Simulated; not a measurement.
In plane-wave PAW PBEsol, Rh in the fcc (Cu type) structure (Fm-3m) relaxes to a = 3.780 Å. Rh has 12 nearest neighbours from 2.67 Å (cuboctahedral).

Electronic character: metallic (no gap).

An equation-of-state fit gives a bulk modulus of 295 GPa. The relaxed-ion elastic constants in GPa are C11 = 468, C12 = 209, C44 = 210. The elastic constants imply a Debye temperature near 514 K.

Measured, for comparison: a (Å) 3.794 [static lattice; 0 K; as given in Daniel Mejia-Rodriguez, S. B. Trickey, Physical review. B. (2018), arXiv:1807.09216] against 3.780; B₀ (GPa) 271 [static lattice; 0 K; as given in H. Levämäki, M. P. J. Punkkinen, K. Kokko et al., Physical Review B (2014), arXiv:1402.3671] against 295; C11 (GPa) 413 [temperature not stated; as given in Michael J. Mehl, Dimitrios A. Papaconstantopoulos, Physical review. B, Condensed matter (1996), arXiv:mtrl-th/9602003] against 468. The calculation is for a static lattice.

The PBEsol relaxation kept the symmetry of its start. The run is not spin-polarised. As this level gives no gap, shear constants depend on the k-mesh and smearing (Fermi–Dirac, 0.1 eV here). On the denser mesh and wider smearing of the elastic run this cell carries a stress of 0.4 GPa. Spin–orbit coupling is left out wherever it is not named.

Potentials: the earlier of the program's two PAW sets. The files were generated under PBE; for other functionals the program regenerates the frozen cores, and for LDA and PBEsol the local potential too.
